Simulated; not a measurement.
# BH₂+ (triplet): one geometry, many settings at scale of all distances = 1.313, part 2 of 2

Gaussian basis; the settings change from run to run. Earlier steps stand in the parts before.

## Step 6: MRCISD+Q(relaxed)(2,5)/cc-pVDZ

Input file in.yaml:

```yaml
crystal:
  periodic: [false, false, false]
  atoms:
    - {symbol: B, position_ang: [0.000000, 0.000000, -0.222390]}
    - {symbol: H, position_ang: [0.000000, 0.932960, 1.192659]}
    - {symbol: H, position_ang: [0.000000, -0.932960, 1.192659]}
basis:
  gaussian: {orbitals: cc-pVDZ}
total_charge: 1
magnetization: {spin_polarized: false, initial_magnetization: 2}
correlation: {method: fic_mrcisd_q_relaxed, electrons: valence, active_space: {window: {electrons: 2, orbitals: 5}}}
```

Launch:

```bash
> dft run in.yaml --threads 1 --pin off --events-out ev --progress --plain --max-ram 2393MiB
```

Standard output:

```text
Functional definition: HF
  name "HF"
  cite "Fock, Z. Phys. 61, 126 (1930) doi:10.1007/BF01340294"
  parent pbe
  exchange = exact_x
  correlation = 0
222 factors; integrals over basis functions are off by at most 2.3e-3 eV
mean field evaluation 1: about -687.2705 eV, gradient 4.7e0 eV
mean field evaluation 2: about -687.2710 eV, gradient 4.7e0 eV
mean field evaluation 4: about -687.6065 eV, gradient 8.1e-1 eV
mean field evaluation 8: about -687.6541 eV, gradient 3.2e-2 eV
mean field evaluation 16: about -687.5830 eV, gradient 8.1e-1 eV
mean field evaluation 32: about -687.3909 eV, gradient 4.0e0 eV
mean field -687.65408633 eV, -25.2708215638 hartree, gradient 1.3e-6 eV, S^2 2.000000; 4 other end points of the search recorded, 0 dependent functions left out
reference -687.65408633 eV, -25.2708215638 hartree; 4, 2 occupied and 20, 22 virtual orbitals, 222 factors
state -687.76805165 eV, -25.2750097121 hartree
contracted CI cycle   1: correlation 0.00000000 eV, 0.0000000000 hartree, residual 8.64e0 eV
contracted CI cycle   2: correlation -1.84086870 eV, -0.0676506770 hartree, residual 2.59e0 eV
contracted CI cycle   3: correlation -2.02218434 eV, -0.0743139037 hartree, residual 1.05e0 eV
contracted CI cycle   4: correlation -2.04852599 eV, -0.0752819415 hartree, residual 3.55e-1 eV
contracted CI cycle   5: correlation -2.05251454 eV, -0.0754285181 hartree, residual 1.65e-1 eV
contracted CI cycle   6: correlation -2.05363226 eV, -0.0754695937 hartree, residual 9.18e-2 eV
contracted CI cycle   7: correlation -2.05384578 eV, -0.0754774402 hartree, residual 2.75e-2 eV
contracted CI cycle   8: correlation -2.05386488 eV, -0.0754781422 hartree, residual 8.46e-3 eV
contracted CI cycle   9: correlation -2.05386693 eV, -0.0754782174 hartree, residual 3.03e-3 eV
contracted CI cycle  10: correlation -2.05386725 eV, -0.0754782292 hartree, residual 1.34e-3 eV
contracted CI cycle  11: correlation -2.05386730 eV, -0.0754782311 hartree, residual 5.66e-4 eV
state -687.76805165 eV, -25.2750097121 hartree; corrected -690.00218527 eV, -25.3571126084 hartree
WARN: 1 active orbitals are nearly empty or full. The corrections depend on them more than the energy does, and are more stable in an active space without them
Total energy: -690.00218527 eV, -25.3571126084 hartree
```

Run time: 0.63 s. Hardware: 1 thread of Arm Neoverse V1, shared host.

From the report: 8 determinants; active occupations 0.99, 0.99, 0.01, 0.01, 0.00. The report marks this result as in doubt.

## Step 7: CASSCF(4,4)/STO-3G

Input file in.yaml:

```yaml
crystal:
  periodic: [false, false, false]
  atoms:
    - {symbol: B, position_ang: [0.000000, 0.000000, -0.222390]}
    - {symbol: H, position_ang: [0.000000, 0.932960, 1.192659]}
    - {symbol: H, position_ang: [0.000000, -0.932960, 1.192659]}
basis:
  gaussian: {orbitals: STO-3G}
total_charge: 1
magnetization: {spin_polarized: false, initial_magnetization: 2}
hamiltonian: {pseudopotentials: {relativity: none}}
correlation: {active_space: {window: {electrons: 4, orbitals: 4}}}
accuracy: high
scf: {lower_state_search: light}
output: {forces: true}
```

Launched as before.

Standard output:

```text
Functional definition: HF
  name "HF"
  cite "Fock, Z. Phys. 61, 126 (1930) doi:10.1007/BF01340294"
  parent pbe
  exchange = exact_x
  correlation = 0
92 factors; integrals over basis functions are off by at most 9.6e-9 eV
mean field evaluation 1: about -678.2275 eV, gradient 2.7e0 eV
mean field evaluation 2: about -678.2412 eV, gradient 2.6e0 eV
mean field evaluation 4: about -678.4113 eV, gradient 9.9e-1 eV
mean field evaluation 8: about -678.5056 eV, gradient 1.7e-3 eV
mean field evaluation 16: about -678.4310 eV, gradient 7.7e-1 eV
mean field evaluation 32: about -675.0437 eV, gradient 1.8e0 eV
mean field -678.50558989 eV, -24.9346205207 hartree, gradient 6.1e-8 eV, S^2 2.000000; 4 other end points of the search recorded, 0 dependent functions left out
reference -678.50558989 eV, -24.9346205207 hartree; 4, 2 occupied and 3, 5 virtual orbitals, 92 factors
state -679.47890962 eV, -24.9703893611 hartree
the calculation of the forces begins
Total energy: -679.47890962 eV, -24.9703893611 hartree
Atom 0 at     0.000000     0.000000    -0.222390 Å, force     0.000000    -0.000000     5.026455 eV/Å
Atom 1 at     0.000000     0.932960     1.192659 Å, force     0.000000    -0.549451    -2.513227 eV/Å
Atom 2 at     0.000000    -0.932960     1.192659 Å, force    -0.000000     0.549451    -2.513227 eV/Å
Dipole moment:    -0.000000     0.000000     0.019431 e Å
```

It took 0.12 s on 1 thread of Arm Neoverse V1, shared host.

From the report: 36 determinants; active occupations 1.94, 1.00, 1.00, 0.06.

## Step 8: NEVPT4(SD)(2,5)/def2-SVPD

Input file in.yaml:

```yaml
crystal:
  periodic: [false, false, false]
  atoms:
    - {symbol: B, position_ang: [0.000000, 0.000000, -0.222390]}
    - {symbol: H, position_ang: [0.000000, 0.932960, 1.192659]}
    - {symbol: H, position_ang: [0.000000, -0.932960, 1.192659]}
basis:
  gaussian: {orbitals: def2-SVPD}
total_charge: 1
magnetization: {spin_polarized: false, initial_magnetization: 2}
correlation: {method: fic_nevpt4_sd, electrons: outside_noble_gas, active_space: {window: {electrons: 2, orbitals: 5}, states: [{multiplicity: 3, weights: [1, 1, 1]}], root: 2}}
```

Same command.

Standard output:

```text
Functional definition: HF
  name "HF"
  cite "Fock, Z. Phys. 61, 126 (1930) doi:10.1007/BF01340294"
  parent pbe
  exchange = exact_x
  correlation = 0
632 factors; integrals over basis functions are off by at most 2.5e-7 eV
mean field evaluation 1: about -686.5837 eV, gradient 4.7e0 eV
mean field evaluation 2: about -686.5845 eV, gradient 4.7e0 eV
mean field evaluation 4: about -686.9706 eV, gradient 9.7e-1 eV
mean field evaluation 8: about -687.0327 eV, gradient 1.4e-2 eV
mean field evaluation 16: about -686.9592 eV, gradient 8.7e-1 eV
mean field -687.03272648 eV, -25.2479870107 hartree, gradient 2.1e-6 eV, S^2 2.000000; 2 other end points of the search recorded, 0 dependent functions left out
reference -687.03272648 eV, -25.2479870107 hartree; 4, 2 occupied and 32, 34 virtual orbitals, 632 factors
state -687.00290669 eV, -25.2468911536 hartree
state -683.57894181 eV, -25.1210627652 hartree
state -683.36258692 eV, -25.1131118694 hartree
state -687.00290669 eV, -25.2468911536 hartree; corrected -689.14584838 eV, -25.3256428080 hartree
state -683.57894181 eV, -25.1210627652 hartree; corrected -685.84353701 eV, -25.2042851037 hartree
state -683.36258692 eV, -25.1131118694 hartree; corrected -685.81474155 eV, -25.2032268900 hartree
Total energy: -685.81474155 eV, -25.2032268900 hartree
```

Wall time 1.2 s (1 thread of Arm Neoverse V1, shared host).

From the report: 4 determinants; active occupations (of the averaged states) 0.67, 0.66, 0.66, 0.01, 0.00.

## Step 9: NEVPT4(SD)(4,6)/def2-SVPD

Input file in.yaml:

```yaml
crystal:
  periodic: [false, false, false]
  atoms:
    - {symbol: B, position_ang: [0.000000, 0.000000, -0.222390]}
    - {symbol: H, position_ang: [0.000000, 0.932960, 1.192659]}
    - {symbol: H, position_ang: [0.000000, -0.932960, 1.192659]}
basis:
  gaussian: {orbitals: def2-SVPD, point_charges: [{charge: 1.00, position_ang: [3.557, -0.349, 0.456]}]}
total_charge: 1
magnetization: {spin_polarized: false, initial_magnetization: 2}
correlation: {method: fic_nevpt4_sd, electrons: outside_noble_gas, active_space: {window: {electrons: 4, orbitals: 6}}}
```

Launched as before.

Standard output:

```text
Functional definition: HF
  name "HF"
  cite "Fock, Z. Phys. 61, 126 (1930) doi:10.1007/BF01340294"
  parent pbe
  exchange = exact_x
  correlation = 0
365 factors; integrals over basis functions are off by at most 7.8e-4 eV
mean field evaluation 1: about -682.7736 eV, gradient 4.7e0 eV
mean field evaluation 2: about -682.7736 eV, gradient 4.7e0 eV
mean field evaluation 4: about -683.1536 eV, gradient 9.6e-1 eV
mean field evaluation 8: about -683.2133 eV, gradient 1.7e-2 eV
mean field evaluation 16: about -683.1416 eV, gradient 8.7e-1 eV
mean field -683.21330982 eV, -25.1076260373 hartree, gradient 2.6e-6 eV, S^2 2.000000; 2 other end points of the search recorded, 0 dependent functions left out
reference -683.21330982 eV, -25.1076260373 hartree; 4, 2 occupied and 32, 34 virtual orbitals, 365 factors
state -684.77934829 eV, -25.1651768894 hartree
state -684.77934829 eV, -25.1651768894 hartree; corrected -685.40058104 eV, -25.1880067720 hartree
Total energy: -685.40058104 eV, -25.1880067720 hartree
```

It took 0.48 s on 1 thread of Arm Neoverse V1, shared host.

From the report: 225 determinants; active occupations 1.90, 1.00, 0.98, 0.05, 0.04, 0.03.

## Step 10: BCCD on UHF/pcseg-2

Input file in.yaml:

```yaml
crystal:
  periodic: [false, false, false]
  atoms:
    - {symbol: B, position_ang: [0.000000, 0.000000, -0.222390]}
    - {symbol: H, position_ang: [0.000000, 0.932960, 1.192659]}
    - {symbol: H, position_ang: [0.000000, -0.932960, 1.192659]}
basis:
  gaussian: {orbitals: pcseg-2}
total_charge: 1
magnetization: {spin_polarized: true, initial_magnetization: 2}
correlation: {method: bccd, electrons: outside_noble_gas}
scf: {lower_state_search: off}
output: {forces: true}
```

Launched as before.

Standard output:

```text
Functional definition: HF
  name "HF"
  cite "Fock, Z. Phys. 61, 126 (1930) doi:10.1007/BF01340294"
  parent pbe
  exchange = exact_x
  correlation = 0
these checks for a lower state are left out or cut short: starts, cluster_reference, orbital_swaps, neighbouring_geometries, increment
327 factors; integrals over basis functions are off by at most 2.4e-3 eV
mean field evaluation 1: about -687.3522 eV, gradient 6.1e0 eV
mean field evaluation 2: about -687.3529 eV, gradient 6.1e0 eV
mean field evaluation 4: about -688.0940 eV, gradient 1.3e0 eV
mean field evaluation 8: about -688.1400 eV, gradient 9.6e-4 eV
mean field -688.14000560 eV, -25.2886787679 hartree, gradient 9.9e-6 eV, S^2 2.075702; 0 other end points of the search recorded, 0 dependent functions left out
1 core orbitals not correlated: weight in the atoms' cores, before any rotation towards them, 1.000 or more for the frozen orbitals, at most 0.000 for the correlated occupied ones
reference -688.14000560 eV, -25.2886787679 hartree; 3, 1 occupied and 54, 56 virtual orbitals, 327 factors
second order -1.27305385 eV of doubles, -0.00000000 eV of singles
cycle   1  -1.59924705 eV  change   -3.3e-1 eV  update   6.4e-2
cycle   2  -1.88699124 eV  change   -2.9e-1 eV  update   4.0e-2
cycle   3  -1.90285158 eV  change   -1.6e-2 eV  update   1.6e-2
cycle   4  -1.91514148 eV  change   -1.2e-2 eV  update   5.2e-3
cycle   5  -1.91033448 eV  change    4.8e-3 eV  update   2.4e-3
cycle   6  -1.90978995 eV  change    5.4e-4 eV  update   1.1e-3
cycle   7  -1.90992328 eV  change   -1.3e-4 eV  update   4.8e-4
cycle   8  -1.90954417 eV  change    3.8e-4 eV  update   2.2e-4
cycle   9  -1.90953232 eV  change    1.2e-5 eV  update   9.2e-5
cycle  10  -1.90954823 eV  change   -1.6e-5 eV  update   2.7e-5
cycle  11  -1.90953628 eV  change    1.2e-5 eV  update   1.2e-5
cycle  12  -1.90953040 eV  change    5.9e-6 eV  update   4.6e-6
cycle  13  -1.90953142 eV  change   -1.0e-6 eV  update   1.7e-6
cycle  14  -1.90953225 eV  change   -8.3e-7 eV  update   5.5e-7
the calculation of the forces begins
Total energy: -690.04953785 eV, -25.3588527837 hartree
Atom 0 at     0.000000     0.000000    -0.222390 Å, force     0.000000     0.000000     3.787377 eV/Å
Atom 1 at     0.000000     0.932960     1.192659 Å, force    -0.000000    -0.878255    -1.893689 eV/Å
Atom 2 at     0.000000    -0.932960     1.192659 Å, force     0.000000     0.878255    -1.893689 eV/Å
Dipole moment:     0.000000    -0.000000     0.153979 e Å
Checks for a lower state left out: starts, cluster_reference, orbital_swaps, neighbouring_geometries, increment
```

It took 3.1 s on 1 thread of Arm Neoverse V1, shared host.

From the report: ⟨S²⟩ of the determinant 2.076 (pure triplet: 2.00); correlation -1.9095 eV; largest double amplitude 0.10.

## Step 11: The runs in one table

 † marks a result that the program doubts.

| level | correlated | functions | energy (eV) | time |
| --- | --- | --- | --- | --- |
| CCSDT on UHF/cc-pVDZ | valence | 24 | -689.8875 | 2.5 s |
| CCSDT(Q)/B on ROHF/def2-SVP | all | 24 | -689.1426 | 15 s |
| BCCD/pcseg-2 (on PBE0 orbitals) | outside noble gas | 58 | -690.0352 | 1.4 s |
| CCSD/6-31++G** (on PBE0 orbitals) | all | 31 | -689.6843 | 0.63 s |
| MRCISD+Q(relaxed)(2,5)/cc-pVDZ † | valence | 24 | -690.0022 | 0.63 s |
| CASSCF(4,4)/STO-3G |  | 7 | -679.4789 | 0.12 s |
| NEVPT4(SD)(2,5)/def2-SVPD (excited root 2 of an average) | outside noble gas | 36 | -685.8147 | 1.2 s |
| NEVPT4(SD)(4,6)/def2-SVPD (beside a point charge) | outside noble gas | 36 | -685.4006 | 0.48 s |
| BCCD on UHF/pcseg-2 | outside noble gas | 58 | -690.0495 | 3.1 s |

## Step 12: Results

What follows sums up all 2 parts.

```
quantity                              value
    runs                                  9
quickest         CASSCF(4,4)/STO-3G, 0.12 s
 slowest  CCSDT(Q)/B on ROHF/def2-SVP, 15 s
```

In words: Total energies in different bases, with other cores or another treatment of relativity can't be set against each other. CCSDT(Q)/B on ROHF/def2-SVP took 121 times as long as CASSCF(4,4)/STO-3G; the jobs differ in more than the method.
